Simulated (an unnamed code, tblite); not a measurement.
**Ladder of methods for the band gap of 1T (CdI2-type) ZrS2**

Reference value: 1.7 eV (measured, temperature not stated, not corrected to a static lattice, fundamental, indirect, our sources range from 1.68 to 1.78; as tabulated in Rybak et al. (2022), arXiv:2210.12074).

```json
[
 {"level (code)": "GFN1-xTB (tblite)", "value (eV)": "0.34", "cell (Å³/atom)": "21.88", "difference (eV)": "-1.36"},
 {"level (code)": "PBEsol+SOC (unnamed code)", "value (eV)": "0.78 (indirect)", "cell (Å³/atom)": "22.50", "difference (eV)": "-0.92"},
 {"level (code)": "PBE-D3(BJ) (unnamed code)", "value (eV)": "0.66", "cell (Å³/atom)": "21.81", "difference (eV)": "-1.04"},
 {"level (code)": "r²SCAN+SOC (unnamed code)", "value (eV)": "1.15 (indirect)", "cell (Å³/atom)": "22.50", "difference (eV)": "-0.55"},
 {"level (code)": "PBE0 (unnamed code)", "value (eV)": "2.32", "cell (Å³/atom)": "22.50", "difference (eV)": "+0.62"},
 {"level (code)": "r²SCAN0 (unnamed code)", "value (eV)": "2.54", "cell (Å³/atom)": "22.50", "difference (eV)": "+0.84"}
]
```

Leaving aside GFN1-xTB (doubt noted below): Once the reference is moved by up to 0.15 eV (a margin picked here for doubts on the reference and the settings, and for temperature and zero-point motion) and values within 0.03 eV count as equal, the nearest can be r²SCAN+SOC (-0.55 eV) or PBE0 (+0.62 eV). By the same margin the farthest can be PBE-D3(BJ) (-1.04 eV) or r²SCAN0 (+0.84 eV). Every level misses the reference by more than 0.3 eV.

Density-functional gaps are differences of (generalised) Kohn–Sham levels of a static lattice; semilocal ones lie below quasiparticle gaps as a rule. Measured gaps hold zero-point and thermal shifts unless a correction is named. Spin–orbit coupling is included only where a level's name says +SOC; with heavier elements it mostly lowers gaps and can invert bands.  GFN1-xTB: the cell has another shape than the first-principles one, perhaps another minimum in the same group. GFN1-xTB, PBE-D3(BJ): the gap is read on the k mesh or supercell of the run alone and can be too large. GFN1-xTB: the method was fitted mainly to molecules. Values are at the measured cell (atoms relaxed with PBEsol); GFN1-xTB at the level's own relaxed cell; PBE-D3(BJ) at the level's own relaxed cell. Cutoffs and k meshes differ between the levels. The unnamed code's density-functional and Hartree–Fock values are scalar-relativistic unless marked +SOC, with PAW data made under PBE.

Differences are worked out from the printed values.

The unnamed code is a first-principles code.
